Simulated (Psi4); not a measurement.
# C2H8Si (dimethylsilane) at M06-2X/def2-SVP

What is the vertical ionisation energy of C2H8Si (dimethylsilane) at M06-2X/def2-SVP? 

The results are computed with Psi4 1.11.

1 further run of the same task is left out (set aside as unsound or not needed).

**What was measured.**

NIST CCCBDB quotes, for the gas: dipole moment 0.75 D.

How close the calculation comes is told below.

**1. The molecule**

C2H8Si has 11 atoms, charge 0, and is taken as a singlet. As SMILES, `C[SiH2]C`. The coordinates come from a PBE0-D4/def2-TZVP relaxation.

Bond lengths: C1–Si2 1.872 Å, Si2–C3 1.872 Å, C1–H4 1.092 Å, C1–H5 1.093 Å, C1–H6 1.093 Å, Si2–H7 1.491 Å, Si2–H8 1.491 Å, C3–H9 1.093 Å, C3–H10 1.092 Å, C3–H11 1.093 Å. Some angles: C1–Si2–C3 111.5°, C1–Si2–H7 109.5°, C1–Si2–H8 109.5°, C3–Si2–H7 109.5°, C3–Si2–H8 109.5°, Si2–C1–H4 111.0°, Si2–C1–H5 110.9°, Si2–C1–H6 110.9°, Si2–C3–H9 110.9°, Si2–C3–H10 111.0°.

**2. Energy and gradient at M06-2X/def2-SVP**

c2h8si.py

```python
import psi4

psi4.set_memory('1600 MB')
psi4.set_num_threads(1)
psi4.core.set_output_file('psi4.out', False)

molecule = psi4.geometry("""
0 1
C
Si 1 1.871842
C 2 1.871933 1 111.46415
H 1 1.09234 2 111.03443 3 -179.99469
H 1 1.092952 4 107.9583 2 121.73622
H 1 1.09287 4 107.96332 5 116.52296
H 2 1.4913 1 109.49062 4 58.71841
H 2 1.491244 7 107.33853 3 -118.7562
H 3 1.092962 2 110.87928 8 178.73457
H 3 1.092443 9 107.9592 2 121.83466
H 3 1.092952 10 107.96117 9 -116.52088
units angstrom
symmetry c1
no_reorient
no_com
""")

options = {'basis': 'def2-SVP', 'puream': True, 'e_convergence': 1e-09, 'd_convergence': 1e-08, 'scf_type': 'pk', 'dft_radial_points': 99, 'dft_spherical_points': 590}
psi4.set_options(options)

result, w = psi4.gradient("m06-2x", return_wfn=True)
psi4.oeprop(w, "QUADRUPOLE", "MULLIKEN_CHARGES", "LOWDIN_CHARGES")
print('gradient / Eh bohr^-1')
print(result.np.round(6))
print(f'energy = {w.energy():.10f} Eh')
for k, v in sorted(psi4.core.scalar_variables().items()):
    print(f'{k:45s} {v:18.10f}')
```

Started as:

```sh
python c2h8si.py
```

psi4.out:

```text
[...]
  Running in c1 symmetry.
[...]
  Nuclear repulsion =  114.158506180602885
[...]
  Multiplicity = 1
[...]
  Nalpha       = 17
  Nbeta        = 17
[...]
    Number of basis functions: 86
[...]
   @RKS iter   1:  -370.05390148286227   -3.20298e-01   7.97349e-03 DIIS/ADIIS
[...]
   @RKS iter  11:  -370.30532897201073   -7.38964e-13   1.64957e-09 DIIS
[...]
  @RKS Final Energy:  -370.30532897201073
   => Energetics <=
    Nuclear Repulsion Energy =            114.1585061806028847
    One-Electron Energy =                -734.9626918952787946
    Two-Electron Energy =                 267.0578703419741942
    DFT Exchange-Correlation Energy =     -16.5590135993090186
    Empirical Dispersion Energy =           0.0000000000000000
    VV10 Nonlocal Energy =                  0.0000000000000000
    Total Energy =                       -370.3053289720107273
[...]
  -Total Gradient:
     Atom            X                  Y                   Z
    ------   -----------------  -----------------  -----------------
       1        0.000049128003     0.000227011879    -0.001017183121
       2        0.000014721324    -0.003609882700    -0.002503475158
       3        0.000006967383    -0.000857148715     0.000548946278
       4       -0.000003640826    -0.004397739614     0.001541471265
       5        0.003780996382     0.002193244607     0.001489270695
       6       -0.003825642515     0.002215904530     0.001510661577
       7        0.000088545333     0.000006584019     0.000010422651
       8       -0.000104058923    -0.000002404534     0.000002125378
       9        0.003776276210     0.002184715661     0.001492865197
      10       -0.000001279945    -0.000175682166    -0.004586234009
      11       -0.003781995952     0.002188110045     0.001492472403
[...]
 Multipole Moments:
 ------------------------------------------------------------------------------------
     Multipole            Electronic (a.u.)      Nuclear  (a.u.)        Total (a.u.)
 ------------------------------------------------------------------------------------
 L = 1.  Multiply by 2.5417464519 to convert [e a0] to [Debye]
 Dipole X            :          0.0001804           -0.0001637            0.0000167
 Dipole Y            :          1.0798319           -1.3227757           -0.2429438
 Dipole Z            :          0.7350770           -0.9008423           -0.1657654
 Magnitude           :                                                    0.2941086
 L = 2.  Multiply by 1.3450342976 to convert [e a0^2] to [Debye ang]
 Quadrupole XX       :        -43.4696563           21.4758391          -21.9938172
 Quadrupole XY       :          0.0002421           -0.0002380            0.0000040
[...]
```

Standard output:

```text
gradient / Eh bohr^-1
[[ 4.900e-05  2.270e-04 -1.017e-03]
 [ 1.500e-05 -3.610e-03 -2.503e-03]
 [ 7.000e-06 -8.570e-04  5.490e-04]
 [-4.000e-06 -4.398e-03  1.541e-03]
 [ 3.781e-03  2.193e-03  1.489e-03]
 [-3.826e-03  2.216e-03  1.511e-03]
 [ 8.900e-05  7.000e-06  1.000e-05]
 [-1.040e-04 -2.000e-06  2.000e-06]
 [ 3.776e-03  2.185e-03  1.493e-03]
 [-1.000e-06 -1.760e-04 -4.586e-03]
 [-3.782e-03  2.188e-03  1.492e-03]]
energy = -370.3053289720 Eh
CURRENT ENERGY                                   -370.3053289720
CURRENT REFERENCE ENERGY                         -370.3053289720
DD SOLVATION ENERGY                                 0.0000000000
DFT FUNCTIONAL TOTAL ENERGY                      -370.3053289720
DFT TOTAL ENERGY                                 -370.3053289720
DFT VV10 ENERGY                                     0.0000000000
DFT XC ENERGY                                     -16.5590135993
GRID ELECTRONS ALPHA                               17.0000011197
GRID ELECTRONS BETA                                17.0000011197
GRID ELECTRONS TOTAL                               34.0000022394
NUCLEAR REPULSION ENERGY                          114.1585061806
ONE-ELECTRON ENERGY                              -734.9626918953
PCM POLARIZATION ENERGY                             0.0000000000
PE ENERGY                                           0.0000000000
SCF ITERATION ENERGY                             -370.3053289720
SCF ITERATIONS                                     11.0000000000
SCF TOTAL ENERGY                                 -370.3053289720
TWO-ELECTRON ENERGY                               267.0578703420
XC GRID RADIAL POINTS                              99.0000000000
XC GRID SPHERICAL POINTS                          590.0000000000
XC GRID TOTAL POINTS                           607574.0000000000
```

It took 32 s on 1 thread of Intel Xeon 6975P-C (Granite Rapids), shared host; peak memory 0.98 GiB.

**3. The doublet cation: a single-point energy at UM06-2X/def2-SVP**

run_ase.py

```python
import numpy as np
from ase.calculators.psi4 import Psi4
from ase import Atoms

mol = Atoms(['C', 'Si', 'C', 'H', 'H', 'H', 'H', 'H', 'H', 'H', 'H'], positions=[
    [-1.050200, 0.967200, -0.661200],
    [-0.309200, -0.653200, -0.087600],
    [1.346600, -0.392300, 0.745700],
    [-2.015800, 0.806900, -1.146100],
    [-0.391700, 1.464600, -1.377800],
    [-1.204900, 1.644900, 0.182100],
    [-0.139900, -1.564200, -1.256100],
    [-1.245100, -1.319300, 0.863300],
    [2.058200, 0.075200, 0.060400],
    [1.772600, -1.342000, 1.077400],
    [1.244800, 0.255200, 1.620300],
])
calc = Psi4(atoms=mol, method='m06-2x', basis='def2-SVP', memory='1600MB', num_threads=1, charge=1, multiplicity=2, label='calc', reference='uks')
calc.psi4.set_options({'puream': True, 'e_convergence': 1e-09, 'd_convergence': 1e-08, 'scf_type': 'pk', 'dft_radial_points': 99, 'dft_spherical_points': 590, 'maxiter': 200})
mol.calc = calc

print(f'energy: {mol.get_potential_energy():.6f} eV')
```

Started as:

```sh
python run_ase.py
```

calc.dat:

```text
[...]
  Running in c1 symmetry.
[...]
  Nuclear repulsion =  114.158504220796615
[...]
  Multiplicity = 2
[...]
  Nalpha       = 17
  Nbeta        = 16
[...]
    Number of basis functions: 86
[...]
   @UKS iter   1:  -369.64258880938604    9.10144e-02   7.73152e-03 DIIS/ADIIS
[...]
   @UKS iter  20:  -369.88168180879313    6.75300e-11   6.02122e-09 DIIS
[...]
   @S^2 Observed:                7.610037658E-01
[...]
    Orbital Energies [Eh]
    ---------------------
    Alpha Occupied:
       1A    -67.268074     2A    -10.737799     3A    -10.737765
       4A     -5.809635     5A     -4.126344     6A     -4.120178
       7A     -4.118796     8A     -1.006113     9A     -0.967310
      10A     -0.846452    11A     -0.732146    12A     -0.677973
      13A     -0.661535    14A     -0.658305    15A     -0.655537
      16A     -0.617434    17A     -0.580825
    Alpha Virtual:
      18A     -0.129456    19A     -0.123892    20A     -0.108243
      21A     -0.063841    22A     -0.042300    23A     -0.020299
      24A     -0.012584    25A      0.003180    26A      0.005878
[...]
  @UKS Final Energy:  -369.88168180879313
   => Energetics <=
    Nuclear Repulsion Energy =            114.1585042207966154
    One-Electron Energy =                -726.9274480549943291
    Two-Electron Energy =                 259.2823417926412617
    DFT Exchange-Correlation Energy =     -16.3950797672367408
    Empirical Dispersion Energy =           0.0000000000000000
    VV10 Nonlocal Energy =                  0.0000000000000000
    Total Energy =                       -369.8816818087931324
[...]
 Multipole Moments:
 ------------------------------------------------------------------------------------
     Multipole            Electronic (a.u.)      Nuclear  (a.u.)        Total (a.u.)
 ------------------------------------------------------------------------------------
 L = 1.  Multiply by 2.5417464519 to convert [e a0] to [Debye]
 Dipole X            :         -0.9858653            0.6948138           -0.2910515
 Dipole Y            :         -2.0267965            1.4281526           -0.5986439
 Dipole Z            :         -0.2798100            0.1971487           -0.0826613
 Magnitude           :                                                    0.6707596
[...]
```

Standard output:

```text
energy: -10064.993227 eV
```

Run time: 60 s. Hardware: 1 thread of Intel Xeon 6975P-C (Granite Rapids), shared host; peak memory 1 GiB.

**4. Results**

Level: M06-2X/def2-SVP.

| quantity | value |
| --- | --- |
| singlet C2H8Si: total energy | -370.30533 Eh |
| singlet C2H8Si: dipole moment | 0.75 D |
| singlet C2H8Si: HOMO energy | -9.97 eV |
| singlet C2H8Si: LUMO energy | 2.34 eV |
| singlet C2H8Si: HOMO–LUMO gap | 12.31 eV |
| singlet C2H8Si: largest force on an atom | 0.240 eV/Å |
| doublet cation: total energy | -369.88168 Eh |
| doublet cation: HOMO energy (highest over α and β) | -15.78 eV |
| doublet cation: LUMO energy (lowest over α and β) | -12.88 eV |
| doublet cation: ⟨S²⟩ | 0.761 |
| vertical ionisation energy (to the doublet cation) | 11.528 eV |

In words: Removing an electron at fixed nuclei costs 11.53 eV (266 kcal/mol). −ε(HOMO) before ionisation, 9.97 eV, is 1.55 eV below this ionisation energy. Mulliken charges (singlet C2H8Si) run from -0.36 on C3 to +0.46 on Si2; they depend strongly on the basis. At M06-2X/def2-SVP: Experiment gives 0.75 D for the dipole moment (NIST CCCBDB), so the computed value is within 0.01 D.
